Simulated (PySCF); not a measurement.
# C₅H₅O+: electronic structure in real space, part 3 of 3

Aim: take C₅H₅O+ and compute its lowest excited states, measure its response to a uniform field and localise its valence orbitals.

PySCF 2.14.0; Gaussian basis, gas phase.

## (6) Localised orbitals (B3LYP/def2-tzvp)

input.py

```python
import numpy as np
from pyscf import gto, scf, dft, lo
from pyscf.data.elements import chemcore

def solve(mol, dm0=None, hcore=None):
    mf = (dft.UKS if mol.spin else dft.RKS)(mol, xc='b3lyp')
    mf.grids.level = 3
    mf = mf.density_fit(auxbasis='def2-universal-jkfit')
    mf.conv_tol, mf.max_cycle = 1e-8, 80
    if hcore is not None:
        mf.get_hcore = lambda *args: hcore
    mf.kernel(dm0)
    if not mf.converged:
        mf = mf.newton().run(mf.mo_coeff, mf.mo_occ, max_cycle=30)
    assert mf.converged, 'SCF not converged'
    return mf

mol = gto.M(atom='''
C     -0.00038     1.39937     0.00000
C     -1.20143     0.69007     0.00000
C     -1.14039    -0.68850     0.00000
O      0.00036    -1.32806     0.00000
C      1.14076    -0.68789     0.00000
C      1.20107     0.69071     0.00000
H     -0.00067     2.47999     0.00000
H     -2.15509     1.19448     0.00000
H     -2.01097    -1.33460     0.00000
H      2.01169    -1.33353     0.00000
H      2.15446     1.19563     0.00000
''', basis='def2-tzvp', charge=1, spin=0, verbose=4)
mf = solve(mol)
occ_all = mf.mo_coeff[:, mf.mo_occ > 0]
occ = occ_all[:, chemcore(mol):]
bo = lo.Boys(mol, occ)
loc = bo.kernel()
for _ in range(5):
    new, stable = bo.stability(return_status=True)
    if stable:
        break
    loc = bo.kernel(new)
fock, s = mf.get_fock(), mf.get_ovlp()
ortho = lo.orth_ao(mol, 'meta_lowdin')
labels = mol.ao_labels(fmt=None)
vir = loc[:, :0]
both = np.hstack([loc, vir])
p = (ortho.T @ s @ both) ** 2
pop = np.array([p[[l[0] == a for l in labels]].sum(0) for a in range(mol.natm)])
spd = np.array([[p[[l[0] == a and l[2][-1] == k for l in labels]].sum(0) for k in 'spd'] for a in range(mol.natm)])
eps = np.einsum('pi,pq,qi->i', both, fock, both)
for i in np.argsort(eps):
    top = np.argsort(-pop[:, i])[:3]
    print('%3d %s %9.4f Eh ' % (i + 1, 'occ' if i < loc.shape[1] else 'vir', eps[i]), '  '.join('%s%d %.3f' % (mol.atom_symbol(a), a + 1, pop[a, i]) for a in top))
np.savez('result.npz', c=both, nocc=loc.shape[1], pop=pop, spd=spd, eps=eps, e=mf.e_tot)
```

Started as:

```
> OMP_NUM_THREADS=1 python input.py
```

Output:

```text
[ENV] PYSCF_TMPDIR <dir>
[ENV] PYSCF_MAX_MEMORY 1375
[INPUT] verbose = 4
[INPUT] num. atoms = 11
[INPUT] num. electrons = 42
[INPUT] charge = 1
[INPUT] spin (= nelec alpha-beta = 2S) = 0
[INPUT] symmetry False subgroup None
[INPUT] Mole.unit = angstrom
[INPUT] Symbol           X                Y                Z      unit          X                Y                Z       unit  Magmom
[INPUT]  1 C     -0.000380000000   1.399370000000   0.000000000000 AA   -0.000718095927   2.644426046933   0.000000000000 Bohr   0.0
[INPUT]  2 C     -1.201430000000   0.690070000000   0.000000000000 AA   -2.270373657836   1.304043306779   0.000000000000 Bohr   0.0
[INPUT]  3 C     -1.140390000000  -0.688500000000   0.000000000000 AA   -2.155024775193  -1.301076436763   0.000000000000 Bohr   0.0
[INPUT]  4 O      0.000360000000  -1.328060000000   0.000000000000 AA    0.000680301405  -2.509669676990   0.000000000000 Bohr   0.0
[INPUT]  5 C      1.140760000000  -0.687890000000   0.000000000000 AA    2.155723973859  -1.299923703827   0.000000000000 Bohr   0.0
[INPUT]  6 C      1.201070000000   0.690710000000   0.000000000000 AA    2.269693356431   1.305252731498   0.000000000000 Bohr   0.0
[INPUT]  7 H     -0.000670000000   2.479990000000   0.000000000000 AA   -0.001266116503   4.686501891660   0.000000000000 Bohr   0.0
[INPUT]  8 H     -2.155090000000   1.194480000000   0.000000000000 AA   -4.072529873789   2.257240061270   0.000000000000 Bohr   0.0
[INPUT]  9 H     -2.010970000000  -1.334600000000   0.000000000000 AA   -3.800182544717  -2.522028485845   0.000000000000 Bohr   0.0
[INPUT] 10 H      2.011690000000  -1.333530000000   0.000000000000 AA    3.801543147526  -2.520006478891   0.000000000000 Bohr   0.0
[INPUT] 11 H      2.154460000000   1.195630000000   0.000000000000 AA    4.071339346330   2.259413246314   0.000000000000 Bohr   0.0

nuclear repulsion = 217.848631118653
number of shells = 86
number of NR pGTOs = 316
number of NR cGTOs = 216
basis = def2-tzvp
ecp = {}

******** <class 'pyscf.df.df_jk.DFRKS'> ********
method = DFRKS
initial guess = minao
damping factor = 0
level_shift factor = 0
DIIS = <class 'pyscf.scf.diis.CDIIS'>
diis_start_cycle = 1
diis_space = 8
diis_damp = 0
SCF conv_tol = 1e-08
SCF conv_tol_grad = None
SCF max_cycles = 80
direct_scf = False
XC library pyscf.dft.libxc version 7.0.0
    S. Lehtola, C. Steigemann, M. J.T. Oliveira, and M. A.L. Marques.,  SoftwareX 7, 1–5 (2018)
XC functionals = b3lyp
    P. J. Stephens, F. J. Devlin, C. F. Chabalowski, and M. J. Frisch.,  J. Phys. Chem. 98, 11623 (1994)
radial grids:
    Treutler-Ahlrichs [JCP 102, 346 (1995); DOI:10.1063/1.469408] (M4) radial grids

becke partition: Becke, JCP 88, 2547 (1988); DOI:10.1063/1.454033
pruning grids: <function nwchem_prune at 0x788d8cf8b600>
grids dens level: 3
symmetrized grids: False
atomic radii adjust function: <function treutler_atomic_radii_adjust at 0x788d8cf8bba0>
small_rho_cutoff = 0
Set gradient conv threshold to 0.0001
Initial guess from minao.
tot grids = 133712
******** <class 'pyscf.df.df.DF'> ********
auxbasis = def2-universal-jkfit
init E= -269.920257196563
  HOMO = -0.30258269997859  LUMO = -0.143552519857483  gap/eV = 4.32743
cycle= 1 E= -268.537034388092  delta_E= 1.38  |g|= 0.439  |ddm|= 2.65
  HOMO = -0.524365138430145  LUMO = -0.306030568919109  gap/eV = 5.94119
cycle= 2 E= -268.498190463296  delta_E= 0.0388  |g|= 0.617  |ddm|= 0.595
  HOMO = -0.504495636933818  LUMO = -0.302463558484792  gap/eV = 5.49757
cycle= 3 E= -268.573994181394  delta_E= -0.0758  |g|= 0.0639  |ddm|= 0.332
  HOMO = -0.506214442149272  LUMO = -0.299706057230654  gap/eV = 5.61938
cycle= 4 E= -268.574608148242  delta_E= -0.000614  |g|= 0.037  |ddm|= 0.0574
  HOMO = -0.505086258894003  LUMO = -0.300257497602612  gap/eV = 5.57367
cycle= 5 E= -268.574928591318  delta_E= -0.00032  |g|= 0.0129  |ddm|= 0.0284
  HOMO = -0.50508836622452  LUMO = -0.300317208152233  gap/eV = 5.57211
cycle= 6 E= -268.574959878505  delta_E= -3.13e-05  |g|= 0.00506  |ddm|= 0.00888
  HOMO = -0.505062489167912  LUMO = -0.300041527313905  gap/eV = 5.57890
cycle= 7 E= -268.574965459082  delta_E= -5.58e-06  |g|= 0.000416  |ddm|= 0.00311
  HOMO = -0.505034732296348  LUMO = -0.300032893883653  gap/eV = 5.57838
cycle= 8 E= -268.574965489888  delta_E= -3.08e-08  |g|= 0.00014  |ddm|= 0.000332
  HOMO = -0.505058997968945  LUMO = -0.300053690832307  gap/eV = 5.57848
cycle= 9 E= -268.574965494426  delta_E= -4.54e-09  |g|= 3.19e-05  |ddm|= 0.000105
  HOMO = -0.505049685642348  LUMO = -0.300045295627214  gap/eV = 5.57845
Extra cycle  E= -268.574965494295  delta_E= 1.32e-10  |g|= 3.84e-05  |ddm|= 5.13e-05
converged SCF energy = -268.574965494295

******** <class 'pyscf.lo.boys.Boys'> ********
conv_tol = 1e-06
conv_tol_grad = None
max_cycle = 100
max_stepsize = 0.05
max_iters = 20
kf_interval = 5
kf_trust_region = 5
ah_start_tol = 1000000000.0
ah_start_cycle = 1
ah_level_shift = 0
ah_conv_tol = 1e-12
ah_lindep = 1e-14
ah_max_cycle = 40
ah_trust_region = 3
init_guess = atomic
algorithm = ciah
Set conv_tol_grad to 0.000316228
Init f(x)= 82.30962843086  |g|= 26.8024
macro= 1  f(x)= 59.073226631011  delta_f= -23.2364  |g|= 21.1789  4 KF 20 Hx
macro= 2  f(x)= 48.965732750025  delta_f= -10.1075  |g|= 9.19267  4 KF 20 Hx
macro= 3  f(x)= 46.272358716657  delta_f= -2.69337  |g|= 4.219  3 KF 20 Hx
macro= 4  f(x)= 42.987750278199  delta_f= -3.28461  |g|= 7.91044  4 KF 20 Hx
macro= 5  f(x)= 41.758390049325  delta_f= -1.22936  |g|= 2.3331  4 KF 20 Hx
macro= 6  f(x)= 41.123265010359  delta_f= -0.635125  |g|= 1.92766  3 KF 20 Hx
macro= 7  f(x)= 40.8465740249  delta_f= -0.276691  |g|= 0.874005  4 KF 20 Hx
macro= 8  f(x)= 40.8270313222  delta_f= -0.0195427  |g|= 0.548657  2 KF 7 Hx
macro= 9  f(x)= 40.81539825317  delta_f= -0.0116331  |g|= 0.493547  2 KF 5 Hx
macro= 10  f(x)= 40.814223040257  delta_f= -0.00117521  |g|= 0.000711117  4 KF 14 Hx
macro= 11  f(x)= 40.814223040257  delta_f= 2.27374e-13  |g|= 3.92256e-05  1 KF 1 Hx
macro X = 11  f(x)= 40.814223040257  |g|= 3.92256e-05  22 intor 35 KF 167 Hx
stability: lowest eigs of H = [0.14726271 0.49578558 0.92649178]
Boys wavefunction is stable in the internal stability analysis
  1 occ   -1.0505 Eh  O4 0.652  C5 0.336  C3 0.007
  3 occ   -1.0505 Eh  O4 0.652  C3 0.336  C5 0.007
  2 occ   -0.8190 Eh  C2 0.495  C1 0.494  C3 0.004
  7 occ   -0.8190 Eh  C6 0.495  C1 0.494  C5 0.004
  6 occ   -0.7972 Eh  O4 0.970  C5 0.011  C3 0.011
  8 occ   -0.7641 Eh  O4 0.762  C3 0.107  C5 0.107
 12 occ   -0.7587 Eh  C2 0.480  C3 0.447  C1 0.057
 13 occ   -0.7586 Eh  C6 0.480  C5 0.447  C1 0.057
 10 occ   -0.7492 Eh  C3 0.589  H9 0.401  O4 0.003
 11 occ   -0.7492 Eh  C5 0.589  H10 0.401  O4 0.003
  5 occ   -0.7321 Eh  C1 0.584  H7 0.406  C2 0.003
  9 occ   -0.7267 Eh  C2 0.583  H8 0.405  C3 0.005
  4 occ   -0.7267 Eh  C6 0.583  H11 0.405  C5 0.005
 15 occ   -0.6505 Eh  C6 0.476  C5 0.354  C1 0.137
 14 occ   -0.6505 Eh  C2 0.476  C3 0.354  C1 0.138
```

Run time: 23 s. Hardware: 1 thread of AMD EPYC 7R43 (Zen 3), shared host; peak memory 0.79 GiB.

## (7) Analysis of result.npz

Foster–Boys orbitals, occupied:

- σ bond O4–C5 (O4 65 %, C5 34 %; −28.6 eV)
- σ bond O4–C3 (O4 65 %, C3 34 %; −28.6 eV)
- σ bond C2–C1 (C2 50 %, C1 49 %; −22.3 eV)
- σ bond C6–C1 (C6 50 %, C1 49 %; −22.3 eV)
- lone pair on O4 (sp1.6-type) (O4 97 %; −21.7 eV)
- multicentre orbital over O4, C3 and C5 (O4 76 %, C3 11 %, C5 11 %; −20.8 eV)
- bent (banana) bond C2–C3 (C2 48 %, C3 45 %, C1 6 %; −20.6 eV)
- bent (banana) bond C6–C5 (C6 48 %, C5 45 %, C1 6 %; −20.6 eV)
- σ bond C3–H9 (C3 59 %, H9 40 %; −20.4 eV)
- σ bond C5–H10 (C5 59 %, H10 40 %; −20.4 eV)
- σ bond C1–H7 (C1 58 %, H7 41 %; −19.9 eV)
- σ bond C2–H8 (C2 58 %, H8 40 %; −19.8 eV)
- σ bond C6–H11 (C6 58 %, H11 40 %; −19.8 eV)
- multicentre orbital over C6, C5 and C1 (C6 48 %, C5 35 %, C1 14 %; −17.7 eV)
- multicentre orbital over C2, C3 and C1 (C2 48 %, C3 35 %, C1 14 %; −17.7 eV)

## (8) Outcome

This closing draws on all 3 parts.

```
                                                  quantity       value
                lowest singlet excitation (wB97X/def2-svp)     5.70 eV
             polarisability along the field (HF/6-311+g**)  61.9 bohr³
localised occupied orbitals above −45 eV (B3LYP/def2-tzvp)          15
```

In words: All values hold at the given geometry, in the gas phase.
